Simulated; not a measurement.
CeO2 (fluorite, Fm-3m) is relaxed with PBE (plane waves, PAW). What lattice parameters of the conventional cell result?

a = 5.464 Å.

Is it a metal or does it have a gap at this level?

A gap of 1.89 eV, indirect.

Measured, for comparison: a (Å) 5.391 [0 K or low temperature; 0 K; as given in arXiv:2411.06536] against 5.464. The calculation is for a static lattice.

The PBE relaxation kept the symmetry of its start. No spin polarisation was allowed. The 4f shell is in the valence. No Hubbard U is applied. Scalar-relativistic: spin–orbit coupling is off unless named, which matters more the heavier the elements.

Potentials: the later of the program's two PAW sets.
